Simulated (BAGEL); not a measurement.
# C3H2N2 (SMILES N#CCC#N) at HF/cc-pVDZ (density fitting with cc-pvqz-jkfit)

Aim: the vertical ionisation energy of C3H2N2 at HF/cc-pVDZ (density fitting with cc-pvqz-jkfit), from 2 runs. 

Program for the calculation: BAGEL 1.2.2.

1 further run of the same task is left out (set aside as unsound or not needed).

**What was measured.**

From NIST CCCBDB, for the gas: dipole moment 3.73 D.

How close the calculation comes is told below.

## Step 1: The molecule

C3H2N2: 7 atoms, total charge 0, spin state singlet. As SMILES, `N#CCC#N`. The shape is that of a PBE0-D4/def2-TZVP optimisation.

Bond lengths: N1–C2 1.147 Å, C2–C3 1.458 Å, C3–C4 1.458 Å, C4–N5 1.147 Å, C3–H6 1.094 Å, C3–H7 1.094 Å. Angles: N1–C2–C3 178.6°, C2–C3–C4 112.8°, C3–C4–N5 178.6°, C2–C3–H6 109.1°, C2–C3–H7 109.1°, C4–C3–H6 109.1°, C4–C3–H7 109.1°, H6–C3–H7 107.4°.

## Step 2: A single-point energy at HF/cc-pVDZ (density fitting with cc-pvqz-jkfit)

Input file hf.json:

```json
{ "bagel" : [

{
  "title" : "molecule",
  "basis" : "cc-pvdz.json",
  "df_basis" : "cc-pvqz-jkfit",
  "angstrom" : true,
  "geometry" : [
    { "atom" : "N", "xyz" : [      -0.585650,      -2.221530,       0.657900 ] },
    { "atom" : "C", "xyz" : [      -0.391150,      -1.105540,       0.475580 ] },
    { "atom" : "C", "xyz" : [      -0.162590,       0.319800,       0.272420 ] },
    { "atom" : "C", "xyz" : [       0.648110,       0.600020,      -0.906290 ] },
    { "atom" : "N", "xyz" : [       1.284310,       0.847250,      -1.828590 ] },
    { "atom" : "H", "xyz" : [       0.334090,       0.732850,       1.155760 ] },
    { "atom" : "H", "xyz" : [      -1.127130,       0.827150,       0.173200 ] }
  ]
},

{
  "title" : "hf"
},

{
  "title" : "print",
  "file" : "orbitals.molden",
  "orbitals" : true
}

]}
```

The basis set cc-pVDZ is read from a file made from the Basis Set Exchange's data (not shown).

Launch:

```bash
$ BAGEL_NUM_THREADS=1 BAGEL hf.json > hf.out
```

The program printed:

```text
* using 1 threads per process

  ===============================================================
  ===============================================================

  *** Geometry ***

  { "atom" : "N", "xyz" : [     -1.106718,     -4.198083,      1.243251 ] },
  { "atom" : "C", "xyz" : [     -0.739166,     -2.089168,      0.898716 ] },
  { "atom" : "C", "xyz" : [     -0.307251,      0.604334,      0.514799 ] },
  { "atom" : "C", "xyz" : [      1.224750,      1.133873,     -1.712640 ] },
  { "atom" : "N", "xyz" : [      2.426994,      1.601070,     -3.455534 ] },
  { "atom" : "H", "xyz" : [      0.631339,      1.384886,      2.184070 ] },
  { "atom" : "H", "xyz" : [     -2.129967,      1.563087,      0.327301 ] },

  Number of auxiliary basis functions:      632

  Since a DF basis is specified, we compute 2- and 3-index integrals:
    o Being stored without compression. Storage requirement is 0.032 GB

  Number of basis functions:       80
  Number of electrons      :       34

    * METHOD: MOLECULE                             0.39

  *** RHF ***

  === Nuclear Repulsion ===
   125.4947724898

      * DIIS with orbital gradients will be used.

  === RHF iteration (cc-pvdz.json) ===
      0       -223.35804364          0.02151573           0.07
      1       -223.42418457          0.02391050           0.07
      2       -223.65604600          0.00257909           0.07
      3       -223.66083996          0.00061905           0.07
      4       -223.66121230          0.00014523           0.07
      5       -223.66124090          0.00003216           0.07
      6       -223.66124212          0.00000831           0.07
      7       -223.66124216          0.00000218           0.07
      8       -223.66124216          0.00000171           0.07
      9       -223.66124216          0.00000021           0.07
     10       -223.66124216          0.00000008           0.07
     11       -223.66124216          0.00000004           0.07
     12       -223.66124216          0.00000002           0.07
     13       -223.66124216          0.00000001           0.07
    * SCF iteration converged.

    * Permanent dipole moment:
           (    0.558801,    -1.099163,    -0.936325) a.u.

    * METHOD: HF                                   1.09

    * METHOD: PRINT                                0.02

  ===============================================================
```

Wall time 1.6 s (1 thread of Arm Neoverse V1, shared host); peak memory 0.12 GiB.

## Step 3: The doublet cation

Input file hf.json:

```json
{ "bagel": [

{
  "title": "molecule",
  "basis": "cc-pvdz.json",
  "df_basis": "cc-pvqz-jkfit",
  "angstrom": true,
  "geometry": [
    { "atom": "N", "xyz": [   -0.585650,   -2.221530,    0.657900 ] },
    { "atom": "C", "xyz": [   -0.391150,   -1.105540,    0.475580 ] },
    { "atom": "C", "xyz": [   -0.162590,    0.319800,    0.272420 ] },
    { "atom": "C", "xyz": [    0.648110,    0.600020,   -0.906290 ] },
    { "atom": "N", "xyz": [    1.284310,    0.847250,   -1.828590 ] },
    { "atom": "H", "xyz": [    0.334090,    0.732850,    1.155760 ] },
    { "atom": "H", "xyz": [   -1.127130,    0.827150,    0.173200 ] }
  ]
},
{ "title": "uhf", "charge": 1, "nopen": 1 },
{ "title": "print", "file": "orbitals.molden", "orbitals": true }

]}
```

The basis set cc-pVDZ is read from a file made from the Basis Set Exchange's data (not shown).

Launch:

```bash
$ BAGEL_NUM_THREADS=1 BAGEL hf.json > hf.out
```

The program printed:

```text
* using 1 threads per process

  ===============================================================
  ===============================================================

  *** Geometry ***

  { "atom" : "N", "xyz" : [     -1.106718,     -4.198083,      1.243251 ] },
  { "atom" : "C", "xyz" : [     -0.739166,     -2.089168,      0.898716 ] },
  { "atom" : "C", "xyz" : [     -0.307251,      0.604334,      0.514799 ] },
  { "atom" : "C", "xyz" : [      1.224750,      1.133873,     -1.712640 ] },
  { "atom" : "N", "xyz" : [      2.426994,      1.601070,     -3.455534 ] },
  { "atom" : "H", "xyz" : [      0.631339,      1.384886,      2.184070 ] },
  { "atom" : "H", "xyz" : [     -2.129967,      1.563087,      0.327301 ] },

  Number of auxiliary basis functions:      632

  Since a DF basis is specified, we compute 2- and 3-index integrals:
    o Being stored without compression. Storage requirement is 0.032 GB

  Number of basis functions:       80
  Number of electrons      :       34

    * METHOD: MOLECULE                             0.39

  *** Open-shell HF ***

  === Nuclear Repulsion ===
   125.4947724898

      * DIIS with orbital gradients will be used.

  === UHF iteration (cc-pvdz.json) ===
      0       -222.92509961          0.04300463           0.13
      1       -223.01061400          0.04212893           0.13
      2       -223.03876133          0.03802146           0.13
      3       -223.20870154          0.00224624           0.13
      4       -223.21110247          0.00067142           0.13
      5       -223.21171230          0.00033724           0.13
      6       -223.21209559          0.00021922           0.13
      7       -223.21232501          0.00015212           0.13
      8       -223.21254292          0.00009548           0.13
      9       -223.21265696          0.00006609           0.13
     10       -223.21275796          0.00003356           0.13
     11       -223.21281160          0.00001728           0.13
     12       -223.21285317          0.00001230           0.13
     13       -223.21288160          0.00001104           0.13
     14       -223.21288897          0.00001160           0.13
     15       -223.21288616          0.00001049           0.13
     16       -223.21289094          0.00000757           0.13
     17       -223.21290969          0.00000538           0.13
     18       -223.21291781          0.00000502           0.13
     19       -223.21292386          0.00000471           0.13
     20       -223.21292849          0.00000401           0.13
     21       -223.21293079          0.00000224           0.13
     22       -223.21292929          0.00000168           0.13
     23       -223.21293049          0.00000163           0.13
     24       -223.21293080          0.00000164           0.13
     25       -223.21293066          0.00000149           0.13
     26       -223.21293087          0.00000061           0.13
     27       -223.21293088          0.00000020           0.13
     28       -223.21293090          0.00000005           0.13
     29       -223.21293090          0.00000004           0.13
     30       -223.21293090          0.00000003           0.13
     31       -223.21293090          0.00000003           0.13
     32       -223.21293090          0.00000003           0.13
     33       -223.21293090          0.00000003           0.13
     34       -223.21293090          0.00000003           0.13
     35       -223.21293090          0.00000003           0.13
     36       -223.21293090          0.00000003           0.13
     37       -223.21293090          0.00000002           0.13
     38       -223.21293090          0.00000001           0.13
     39       -223.21293090          0.00000001           0.13
     40       -223.21293090          0.00000001           0.13
     41       -223.21293090          0.00000001           0.13
     42       -223.21293090          0.00000001           0.13
     43       -223.21293090          0.00000001           0.13
    * SCF iteration converged.

    * S^2 (UHF) is 0.8838

    * Permanent dipole moment:
           (    0.541760,    -1.065633,    -0.907790) a.u.

    * METHOD: UHF                                  5.87

    * METHOD: PRINT                                0.02

  ===============================================================
```

Run time: 6.6 s. Hardware: 1 thread of Arm Neoverse V1, shared host; peak memory 0.12 GiB.

## Step 4: What came out

Level: HF/cc-pVDZ (density fitting with cc-pvqz-jkfit).

```
                                          quantity          value
                      singlet C3H2N2: total energy  -223.66124 Eh
                     singlet C3H2N2: dipole moment         3.94 D
                       singlet C3H2N2: HOMO energy      -13.09 eV
                       singlet C3H2N2: LUMO energy        3.61 eV
                     singlet C3H2N2: HOMO–LUMO gap       16.70 eV
                      doublet cation: total energy  -223.21293 Eh
                              doublet cation: ⟨S²⟩          0.884
vertical ionisation energy (to the doublet cation)      12.199 eV
```

What this shows: Removing an electron at fixed nuclei costs 12.20 eV (1177 kJ/mol). −ε(HOMO) before ionisation, 13.09 eV, is 0.89 eV above this ionisation energy. At HF/cc-pVDZ: Experiment gives 3.73 D for the dipole moment (NIST CCCBDB), so the computed value is 0.21 D (6 %) too high. ⟨S²⟩ (doublet cation) is 0.88 where a pure doublet has 0.75: the reference is spin-contaminated.
